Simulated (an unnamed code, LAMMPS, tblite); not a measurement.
## Equilibrium lattice constant a of zinc-blende CdSe: levels of theory against measurement

Reference value: 6.077 Å (measured, room temperature, not corrected to a static lattice, our sources range from 6.052 to 6.084; as tabulated in arXiv:1206.3780).

```json
[
 {"level (code)": "Stillinger–Weber CdTeZnSeHgS0.sw (LAMMPS)", "value (Å)": "6.050", "difference (%)": "-0.44"},
 {"level (code)": "GFN2-xTB (tblite)", "value (Å)": "6.305", "difference (%)": "+3.75"},
 {"level (code)": "PBE (unnamed code)", "value (Å)": "6.196", "difference (%)": "+1.96"},
 {"level (code)": "PBEsol-D3(BJ) (unnamed code)", "value (Å)": "6.018", "difference (%)": "-0.97"},
 {"level (code)": "r²SCAN-D4 (unnamed code)", "value (Å)": "6.110", "difference (%)": "+0.54"}
]
```

Leaving aside Stillinger–Weber CdTeZnSeHgS0.sw (doubt noted below): The reference is not for a static lattice or low temperature, so close values are not ranked against it. Off by more than 1.25 %, or 1.75 % on the side where a correction would as a rule narrow the miss (bounds picked here): GFN2-xTB (+3.75 %), PBE (+1.96 %).

The measured value isn't corrected to a static lattice, so vibrations enter the comparison. A static lattice is as a rule a little smaller than the measured one.  Stillinger–Weber CdTeZnSeHgS0.sw: the potential file covers more elements than this solid holds. GFN2-xTB: the method was fitted mainly to molecules. GFN2-xTB: the run uses a supercell at the zone centre in place of a k mesh. Cutoffs differ between the levels. The unnamed code's density-functional and Hartree–Fock values are scalar-relativistic unless marked +SOC, with PAW data made under PBE.

Empirical potentials (Stillinger–Weber CdTeZnSeHgS0.sw) are fitted to chosen data: where that held the value shown, agreement is built in, and what lay outside the fit can be far off.

Differences are worked out from the printed values.

The unnamed code is an electronic-structure program.
